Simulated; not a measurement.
# CO+ (doublet): one geometry, many settings

Aim: run CO+ (doublet) at one geometry under a spread of methods and options, and see what each costs and gives.

Program: an electronic-structure code, Gaussian basis. Level of theory: the settings change from run to run. These are calculated values, not measurements.

13 further runs of the same task are left out: 2 for a mislabelled method, 7 that didn't finish, 4 set aside as unsound or not needed.

### 1 What is computed

The geometry is a PBE0/def2-TZVP stationary point (not a proven minimum) of the parent state, kept for this charge and spin.

2 atoms, charge 1, spin multiplicity 2.

Atoms are counted from 1 here; the program's logs count them from 0.

Bond lengths: O1–C2 1.123 Å.

### 2 CISD/6-31++G**

The input, in.yaml:

```yaml
crystal:
  periodic: [false, false, false]
  atoms:
    - {symbol: O, position_ang: [0.000000, 0.000000, 0.000000]}
    - {symbol: C, position_ang: [0.000000, 0.000000, 1.123387]}
basis:
  gaussian: {orbitals: "6-31++G**"}
total_charge: 1
magnetization: {spin_polarized: false, initial_magnetization: 1}
correlation: {active_space: {ras: {orbitals: [4, 1, 31], electrons: 9, max_holes: 2, max_particles: 2}, fixed_orbitals: true}}
output: {forces: true}
```

The run is started by

```
> dft run in.yaml --threads 1 --pin off --events-out ev --progress --plain --max-ram 2176MiB
```

The program printed:

```text
Functional definition: HF
  name "HF"
  cite "Fock, Z. Phys. 61, 126 (1930) doi:10.1007/BF01340294"
  parent pbe
  exchange = exact_x
  correlation = 0
335 factors; integrals over basis functions are off by at most 7.5e-4 eV
mean field evaluation 1: about -3046.3981 eV, gradient 6.2e1 eV
mean field evaluation 2: about -3046.4102 eV, gradient 6.2e1 eV
mean field evaluation 4: about -3053.8285 eV, gradient 1.1e1 eV
mean field evaluation 8: about -3054.4236 eV, gradient 3.5e-1 eV
mean field evaluation 16: about -3052.5290 eV, gradient 1.5e-1 eV
mean field evaluation 32: about -3054.4234 eV, gradient 4.0e-1 eV
mean field -3054.42469603 eV, -112.2480372158 hartree, gradient 1.9e-6 eV, S^2 0.750000; 2 other end points of the search recorded, 0 dependent functions left out
reference -3054.42469603 eV, -112.2480372158 hartree; 7, 6 occupied and 31, 32 virtual orbitals, 335 factors
state -3061.60916383 eV, -112.5120615377 hartree
the calculation of the forces begins
Total energy: -3061.60916383 eV, -112.5120615377 hartree
Atom 0 at     0.000000     0.000000     0.000000 Å, force     0.000000    -0.000000     0.542470 eV/Å
Atom 1 at     0.000000     0.000000     1.123387 Å, force    -0.000000     0.000000    -0.542470 eV/Å
Dipole moment:     0.000000     0.000000     0.586815 e Å
```

Run time: 1.9 s. Hardware: 1 thread of Intel Xeon Platinum 8488C, shared host.

From the report: 11,032 determinants.

### 3 BCCD(T) on UHF/6-31++G**

The input, in.yaml:

```yaml
crystal:
  periodic: [false, false, false]
  atoms:
    - {symbol: O, position_ang: [0.000000, 0.000000, 0.000000]}
    - {symbol: C, position_ang: [0.000000, 0.000000, 1.123387]}
basis:
  gaussian: {orbitals: "6-31++G**"}
total_charge: 1
magnetization: {spin_polarized: true, initial_magnetization: 1}
correlation: {method: bccd_t, electrons: outside_noble_gas}
scf: {lower_state_search: off}
output: {forces: true}
```

Launched as before.

The program printed (excerpt; [...] marks lines left out):

```text
Functional definition: HF
  name "HF"
  cite "Fock, Z. Phys. 61, 126 (1930) doi:10.1007/BF01340294"
  parent pbe
[...]
335 factors; integrals over basis functions are off by at most 7.5e-4 eV
[...]
mean field -3054.75152692 eV, -112.2600480294 hartree, gradient 3.7e-6 eV, S^2 0.994980; 0 other end points of the search recorded, 0 dependent functions left out
2 core orbitals not correlated: weight in the atoms' cores, before any rotation towards them, 1.000 or more for the frozen orbitals, at most 0.000 for the correlated occupied ones
reference -3054.75152692 eV, -112.2600480294 hartree; 5, 4 occupied and 31, 32 virtual orbitals, 335 factors
second order -6.80498808 eV of doubles, -0.00000000 eV of singles
cycle   1  -6.69777158 eV  change    1.1e-1 eV  update   1.0e-1
[...]
cycle  16  -7.26739720 eV  change    2.4e-6 eV  update   7.7e-7
perturbative correction -0.39942814 eV, -0.0146787134 hartree
[...]
Total energy: -3062.41835226 eV, -112.5417986638 hartree
Atom 0 at     0.000000     0.000000     0.000000 Å, force     0.000000     0.000000    -1.563629 eV/Å
Atom 1 at     0.000000     0.000000     1.123387 Å, force     0.000000    -0.000000     1.563628 eV/Å
Dipole moment:     0.000000     0.000000     0.544977 e Å
Checks for a lower state left out: starts, cluster_reference, orbital_swaps, neighbouring_geometries, increment
```

It took 3 s on 1 thread of Intel Xeon Platinum 8488C, shared host.

From the report: ⟨S²⟩ of the determinant 0.995 (pure doublet: 0.75); correlation -7.6668 eV; largest double amplitude 0.09.

### 4 CCSDT(Q)/B on ROHF/cc-pVDZ

The input, in.yaml:

```yaml
crystal:
  periodic: [false, false, false]
  atoms:
    - {symbol: O, position_ang: [0.000000, 0.000000, 0.000000]}
    - {symbol: C, position_ang: [0.000000, 0.000000, 1.123387]}
basis:
  gaussian: {orbitals: cc-pVDZ}
total_charge: 1
magnetization: {spin_polarized: false, initial_magnetization: 1}
correlation: {method: ccsdt_q_b, electrons: outside_noble_gas}
output: {forces: true}
```

Launched as before.

The program printed (excerpt; [...] marks lines left out):

```text
Functional definition: HF
  name "HF"
  cite "Fock, Z. Phys. 61, 126 (1930) doi:10.1007/BF01340294"
  parent pbe
[...]
467 factors; integrals over basis functions are off by at most 2.3e-7 eV
[...]
mean field -3054.71192450 eV, -112.2585926673 hartree, gradient 1.5e-6 eV, S^2 0.750000; 2 other end points of the search recorded, 0 dependent functions left out
[...]
determinant -3054.71192450 eV, -112.2585926673 hartree, with singles and doubles -3062.45176906 eV, -112.5430267087 hartree
determinant -3052.78770812 eV, -112.1878790197 hartree, with singles and doubles -3059.40936445 eV, -112.4312204013 hartree
2 core orbitals not correlated: weight in the atoms' cores, before any rotation towards them, 1.000 or more for the frozen orbitals, at most 0.000 for the correlated occupied ones
reference -3054.71192450 eV, -112.2585926673 hartree; 5, 4 occupied and 21, 22 virtual orbitals, 467 factors
second order -7.59063976 eV of doubles, -0.04946624 eV of singles
cycle   1  -7.21535085 eV  change    4.3e-1 eV  update   1.3e-1
[...]
cycle  20  -8.10176222 eV  change   -4.9e-7 eV  update   2.4e-7
perturbative correction -0.03013816 eV, -0.0011075571 hartree
[...]
Total energy: -3062.84382488 eV, -112.5574344943 hartree
Atom 0 at     0.000000     0.000000     0.000000 Å, force    -0.000000    -0.000000    -1.155938 eV/Å
Atom 1 at     0.000000     0.000000     1.123387 Å, force    -0.000000     0.000000     1.155938 eV/Å
Dipole moment:    -0.000000    -0.000000     0.539605 e Å
```

Run time: 50 s. Hardware: 1 thread of Intel Xeon Platinum 8488C, shared host; peak memory 0.46 GiB.

From the report: correlation -8.1319 eV; T1 0.035; largest double amplitude 0.11.

### 5 All runs side by side

Where basis and cores are those of an earlier RCCSDT(Q)/cc-pVDZ run (-3062.8438 eV), and the state is the same kind, the miss against it is given.

| level | correlated | functions | energy (eV) | from RCCSDT(Q) (meV) | time |
| --- | --- | --- | --- | --- | --- |
| CISD/6-31++G** | valence | 38 | -3061.6092 |  | 1.9 s |
| BCCD(T) on UHF/6-31++G** | outside noble gas | 38 | -3062.4184 |  | 3 s |
| CCSDT(Q)/B on ROHF/cc-pVDZ | outside noble gas | 28 | -3062.8438 | 0.0 | 50 s |

### 6 Summary of results

```
quantity                             value
    runs                                 3
quickest             CISD/6-31++G**, 1.9 s
 slowest  CCSDT(Q)/B on ROHF/cc-pVDZ, 50 s
```

In words: Total energies in different bases, with other cores or another treatment of relativity can't be set against each other. CCSDT(Q)/B on ROHF/cc-pVDZ took 26 times as long as CISD/6-31++G**; the jobs differ in more than the method.
